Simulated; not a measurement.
# B2+ (doublet): from Hartree-Fock to the top rungs at distance B1–B2 = 2.663 Å, cc-pVTZ

How much of the correlation energy of B2+ (doublet) does each wave-function method recover here?

Program: an electronic-structure code, Gaussian basis. Level of theory: cc-pVTZ, core rule «outside noble gas», up to 2 orbitals frozen. These are calculated values, not measurements.

The runs, in order: UHF; CCSD(T) on ROHF; CCSD(T) on UHF; BCCD(T) on ROHF; CISD as a restricted active space (open shells left free, so some higher excitations enter); CCSDT(Q) on ROHF; CCSDT(Q) on UHF; CASSCF and MRCISD+Q, 3 electrons in 3 orbitals; CASSCF and NEVPT2, 3 electrons in 3 orbitals; CASSCF and MRCISD+Q, 5 electrons in 8 orbitals; CASSCF and NEVPT2, 5 electrons in 8 orbitals; Full CI.

16 further runs of the same task are left out: 13 that didn't finish, 3 set aside as unsound or not needed. Runs told in other sessions of the task aren't counted.

**1. What is computed**

The geometry derives from a PBE0/def2-TZVP stationary point (not a proven minimum). One bond is set to the value named and the two fragments are kept rigid.

2 atoms, charge 1, spin multiplicity 2.

Atoms are counted from 1 here; the program's logs count them from 0.

No contacts short enough for the rule that draws bonds.

Geometry (Å):

```xyz
2

B     0.0000    0.0000    0.0000
B     0.0000    0.0000    2.6630
```

In the tables R marks a restricted open-shell determinant and U an unrestricted one; 'pair' is the active space of 3 electrons in 3 orbitals; 'valence' is the active space of 5 electrons in 8 orbitals; energies count from the table's Hartree-Fock row.

**2. UHF**

The input, in.yaml:

```yaml
crystal:
  periodic: [false, false, false]
  atoms:
    - {symbol: B, position_ang: [0.000000, 0.000000, 0.000000]}
    - {symbol: B, position_ang: [0.000000, 0.000000, 2.663000]}
basis:
  gaussian: {orbitals: cc-pVTZ}
total_charge: 1
magnetization: {spin_polarized: true, initial_magnetization: 1}
hamiltonian: {xc: hf}
output: {orbitals: {seedname: orbitals}}
```

Run with:

```bash
$ dft run in.yaml --threads 1 --pin off --events-out ev --progress --plain --max-ram 2393MiB
```

Log:

```text
Functional definition: HF
  name "HF"
  cite "Fock, Z. Phys. 61, 126 (1930) doi:10.1007/BF01340294"
  parent pbe
  exchange = exact_x
  correlation = 0
506 factors; their error is unknown
mean field evaluation 1: about -1328.1790 eV, gradient 4.0e0 eV
mean field evaluation 2: about -1328.4396 eV, gradient 2.2e0 eV
mean field evaluation 4: about -1328.6082 eV, gradient 6.2e-1 eV
mean field evaluation 8: about -1328.6324 eV, gradient 6.1e-2 eV
mean field evaluation 16: about -1327.8785 eV, gradient 3.9e0 eV
mean field evaluation 32: about -1328.6183 eV, gradient 3.2e-1 eV
mean field evaluation 64: about -1323.0337 eV, gradient 1.3e1 eV
mean field -1328.63241244 eV, -48.8263405779 hartree, gradient 1.8e-5 eV, S^2 0.866327; 0 other end points of the search recorded, 0 dependent functions left out
reference -1328.63241244 eV, -48.8263405779 hartree; 5, 4 occupied and 55, 56 virtual orbitals, 506 factors
Total energy: -1328.63241244 eV, -48.8263405779 hartree
```

Run time: 0.43 s. Hardware: 1 thread of Arm Neoverse V1, shared host.

From the report: ⟨S²⟩ of the determinant 0.866 (pure doublet: 0.75).

**3. CCSD(T) on ROHF**

The input, in.yaml:

```yaml
crystal:
  periodic: [false, false, false]
  atoms:
    - {symbol: B, position_ang: [0.000000, 0.000000, 0.000000]}
    - {symbol: B, position_ang: [0.000000, 0.000000, 2.663000]}
basis:
  gaussian: {orbitals: cc-pVTZ}
total_charge: 1
magnetization: {spin_polarized: false, initial_magnetization: 1}
correlation: {method: ccsd_t, electrons: outside_noble_gas}
```

Launched as before.

Log, shortened:

```text
Functional definition: HF
  name "HF"
  cite "Fock, Z. Phys. 61, 126 (1930) doi:10.1007/BF01340294"
  parent pbe
[...]
357 factors; integrals over basis functions are off by at most 7.5e-4 eV
[...]
mean field -1328.26965675 eV, -48.8130095520 hartree, gradient 3.9e-6 eV, S^2 0.750000; 6 other end points of the search recorded, 0 dependent functions left out
[...]
determinant -1328.26965675 eV, -48.8130095520 hartree, with singles and doubles -1332.17520129 eV, -48.9565356665 hartree
determinant -1327.17454423 eV, -48.7727649092 hartree, with singles and doubles -1331.16777697 eV, -48.9195135057 hartree
determinant -1325.76774336 eV, -48.7210659307 hartree, with singles and doubles -1330.01246757 eV, -48.8770566683 hartree
2 core orbitals not correlated: weight in the atoms' cores, before any rotation towards them, 1.000 or more for the frozen orbitals, at most 0.000 for the correlated occupied ones
reference -1328.26965675 eV, -48.8130095520 hartree; 3, 2 occupied and 55, 56 virtual orbitals, 357 factors
second order -2.52093893 eV of doubles, -0.11813906 eV of singles
cycle   1  -3.75651340 eV  change   -1.0e-1 eV  update   2.7e-2
[...]
cycle  10  -3.78823337 eV  change    4.4e-6 eV  update   2.7e-6
perturbative correction -0.10385616 eV, -0.0038166436 hartree
Total energy: -1332.16174628 eV, -48.9560412041 hartree
```

Run time: 1.4 s. Hardware: 1 thread of Arm Neoverse V1, shared host.

From the report: correlation -3.8921 eV; T1 0.038; largest double amplitude 0.11.

**4. CCSD(T) on UHF**

in.yaml: that of step 3 with these lines changed.

```diff
@@ -8,3 +8,3 @@
 total_charge: 1
-magnetization: {spin_polarized: false, initial_magnetization: 1}
+magnetization: {spin_polarized: true, initial_magnetization: 1}
 correlation: {method: ccsd_t, electrons: outside_noble_gas}
```

The command is unchanged.

Log, shortened:

```text
Functional definition: HF
  name "HF"
  cite "Fock, Z. Phys. 61, 126 (1930) doi:10.1007/BF01340294"
  parent pbe
[...]
357 factors; integrals over basis functions are off by at most 7.5e-4 eV
[...]
mean field -1328.63241188 eV, -48.8263405570 hartree, gradient 1.3e-6 eV, S^2 0.866327; 6 other end points of the search recorded, 0 dependent functions left out
determinant -1328.63241188 eV, -48.8263405570 hartree, with singles and doubles -1332.16479656 eV, -48.9561532999 hartree
determinant -1327.23140644 eV, -48.7748545570 hartree, with singles and doubles -1331.17044489 eV, -48.9196115499 hartree
determinant -1325.83469248 eV, -48.7235262655 hartree, with singles and doubles -1330.01902104 eV, -48.8772975039 hartree
2 core orbitals not correlated: weight in the atoms' cores, before any rotation towards them, 1.000 or more for the frozen orbitals, at most 0.000 for the correlated occupied ones
reference -1328.63241188 eV, -48.8263405570 hartree; 3, 2 occupied and 55, 56 virtual orbitals, 357 factors
second order -2.23128138 eV of doubles, -0.00000000 eV of singles
cycle   1  -3.40923308 eV  change   -1.0e-1 eV  update   2.6e-2
[...]
cycle  10  -3.43693539 eV  change    2.0e-6 eV  update   3.4e-6
perturbative correction -0.09191574 eV, -0.0033778411 hartree
Total energy: -1332.16126300 eV, -48.9560234440 hartree
```

Wall time 1.8 s (1 thread of Arm Neoverse V1, shared host).

From the report: ⟨S²⟩ of the determinant 0.866 (pure doublet: 0.75); correlation -3.5289 eV; T1 0.041; largest double amplitude 0.10.

**5. BCCD(T) on ROHF**

in.yaml: that of step 4 with these lines changed.

```diff
@@ -8,3 +8,3 @@
 total_charge: 1
-magnetization: {spin_polarized: true, initial_magnetization: 1}
-correlation: {method: ccsd_t, electrons: outside_noble_gas}
+magnetization: {spin_polarized: false, initial_magnetization: 1}
+correlation: {method: bccd_t, electrons: outside_noble_gas}
```

Launched as before.

Log, shortened:

```text
Functional definition: HF
  name "HF"
  cite "Fock, Z. Phys. 61, 126 (1930) doi:10.1007/BF01340294"
  parent pbe
[...]
357 factors; integrals over basis functions are off by at most 7.5e-4 eV
[...]
mean field -1328.26965675 eV, -48.8130095520 hartree, gradient 3.9e-6 eV, S^2 0.750000; 6 other end points of the search recorded, 0 dependent functions left out
[...]
determinant -1328.26965675 eV, -48.8130095520 hartree, with singles and doubles -1332.17520129 eV, -48.9565356665 hartree
determinant -1327.17454423 eV, -48.7727649092 hartree, with singles and doubles -1331.16777697 eV, -48.9195135057 hartree
determinant -1325.76774336 eV, -48.7210659307 hartree, with singles and doubles -1330.01246757 eV, -48.8770566683 hartree
2 core orbitals not correlated: weight in the atoms' cores, before any rotation towards them, 1.000 or more for the frozen orbitals, at most 0.000 for the correlated occupied ones
reference -1328.26965675 eV, -48.8130095520 hartree; 3, 2 occupied and 55, 56 virtual orbitals, 357 factors
second order -2.52093893 eV of doubles, -0.11813906 eV of singles
cycle   1  -3.77025378 eV  change   -1.1e-1 eV  update   2.7e-2
[...]
cycle  10  -3.79237213 eV  change    3.7e-6 eV  update   4.1e-6
perturbative correction -0.09818952 eV, -0.0036083982 hartree
Total energy: -1332.16021839 eV, -48.9559850552 hartree
```

Wall time 2 s (1 thread of Arm Neoverse V1, shared host).

From the report: correlation -3.8906 eV; largest double amplitude 0.10.

**6. CISD as a restricted active space (open shells left free, so some higher excitations enter)**

in.yaml: that of step 5 with these lines changed.

```diff
@@ -9,2 +9,2 @@
 magnetization: {spin_polarized: false, initial_magnetization: 1}
-correlation: {method: bccd_t, electrons: outside_noble_gas}
+correlation: {active_space: {ras: {orbitals: [2, 1, 55], electrons: 5, max_holes: 2, max_particles: 2}, fixed_orbitals: true}}
```

Same command.

Log:

```text
Functional definition: HF
  name "HF"
  cite "Fock, Z. Phys. 61, 126 (1930) doi:10.1007/BF01340294"
  parent pbe
  exchange = exact_x
  correlation = 0
357 factors; integrals over basis functions are off by at most 7.5e-4 eV
mean field evaluation 1: about -1328.1828 eV, gradient 2.5e0 eV
mean field evaluation 2: about -1328.1827 eV, gradient 2.5e0 eV
mean field evaluation 4: about -1328.2692 eV, gradient 2.8e-1 eV
mean field evaluation 8: about -1328.2697 eV, gradient 1.9e-6 eV
mean field evaluation 16: about -1328.0708 eV, gradient 1.5e0 eV
mean field -1328.26965675 eV, -48.8130095520 hartree, gradient 3.9e-6 eV, S^2 0.750000; 4 other end points of the search recorded, 0 dependent functions left out
reference -1328.26965675 eV, -48.8130095520 hartree; 5, 4 occupied and 55, 56 virtual orbitals, 357 factors
state -1331.83336293 eV, -48.9439733387 hartree
Total energy: -1331.83336293 eV, -48.9439733387 hartree
```

Wall time 1.7 s (1 thread of Arm Neoverse V1, shared host).

From the report: 4,824 determinants.

**7. CCSDT(Q) on ROHF**

in.yaml: that of step 6 with these lines changed.

```diff
@@ -9,2 +9,2 @@
 magnetization: {spin_polarized: false, initial_magnetization: 1}
-correlation: {active_space: {ras: {orbitals: [2, 1, 55], electrons: 5, max_holes: 2, max_particles: 2}, fixed_orbitals: true}}
+correlation: {method: ccsdt_q, electrons: outside_noble_gas}
```

Launched as before.

Log, shortened:

```text
Functional definition: HF
  name "HF"
  cite "Fock, Z. Phys. 61, 126 (1930) doi:10.1007/BF01340294"
  parent pbe
[...]
684 factors; integrals over basis functions are off by at most 1.7e-7 eV
[...]
mean field -1328.26965779 eV, -48.8130095901 hartree, gradient 1.9e-6 eV, S^2 0.750000; 6 other end points of the search recorded, 0 dependent functions left out
[...]
determinant -1328.26965779 eV, -48.8130095901 hartree, with singles and doubles -1332.17521028 eV, -48.9565359971 hartree
determinant -1327.17454616 eV, -48.7727649802 hartree, with singles and doubles -1331.17112059 eV, -48.9196363815 hartree
determinant -1325.76774651 eV, -48.7210660465 hartree, with singles and doubles -1330.01173030 eV, -48.8770295742 hartree
2 core orbitals not correlated: weight in the atoms' cores, before any rotation towards them, 1.000 or more for the frozen orbitals, at most 0.000 for the correlated occupied ones
reference -1328.26965779 eV, -48.8130095901 hartree; 3, 2 occupied and 55, 56 virtual orbitals, 684 factors
second order -2.52096079 eV of doubles, -0.11813923 eV of singles
cycle   1  -3.27220025 eV  change   -6.3e-1 eV  update   9.5e-2
[...]
cycle  17  -3.91762380 eV  change    3.0e-7 eV  update   3.4e-7
perturbative correction -0.00343645 eV, -0.0001262872 hartree
Total energy: -1332.19071804 eV, -48.9571058966 hartree
```

Wall time 20 s (1 thread of Arm Neoverse V1, shared host); peak memory 0.36 GiB.

From the report: correlation -3.9211 eV; T1 0.037; largest double amplitude 0.12.

**8. CCSDT(Q) on UHF**

in.yaml: that of step 7 with these lines changed.

```diff
@@ -8,3 +8,3 @@
 total_charge: 1
-magnetization: {spin_polarized: false, initial_magnetization: 1}
+magnetization: {spin_polarized: true, initial_magnetization: 1}
 correlation: {method: ccsdt_q, electrons: outside_noble_gas}
```

Same command.

Log, shortened:

```text
Functional definition: HF
  name "HF"
  cite "Fock, Z. Phys. 61, 126 (1930) doi:10.1007/BF01340294"
  parent pbe
[...]
684 factors; integrals over basis functions are off by at most 1.7e-7 eV
[...]
mean field -1328.63241374 eV, -48.8263406256 hartree, gradient 4.9e-6 eV, S^2 0.866328; 6 other end points of the search recorded, 0 dependent functions left out
determinant -1328.63241374 eV, -48.8263406256 hartree, with singles and doubles -1332.16482000 eV, -48.9561541612 hartree
determinant -1327.23140856 eV, -48.7748546349 hartree, with singles and doubles -1331.17046788 eV, -48.9196123947 hartree
determinant -1325.83469586 eV, -48.7235263899 hartree, with singles and doubles -1330.01902498 eV, -48.8772976487 hartree
2 core orbitals not correlated: weight in the atoms' cores, before any rotation towards them, 1.000 or more for the frozen orbitals, at most 0.000 for the correlated occupied ones
reference -1328.63241374 eV, -48.8263406256 hartree; 3, 2 occupied and 55, 56 virtual orbitals, 684 factors
second order -2.23130044 eV of doubles, -0.00000000 eV of singles
cycle   1  -2.82957185 eV  change   -6.0e-1 eV  update   9.4e-2
[...]
cycle  18  -3.55534391 eV  change   -3.6e-7 eV  update   4.0e-7
perturbative correction -0.00339381 eV, -0.0001247202 hartree
Total energy: -1332.19115146 eV, -48.9571218246 hartree
```

Wall time 21 s (1 thread of Arm Neoverse V1, shared host); peak memory 0.35 GiB.

From the report: ⟨S²⟩ of the determinant 0.866 (pure doublet: 0.75); correlation -3.5587 eV; T1 0.043; largest double amplitude 0.11.

(Part 1 of 2 ends here.)
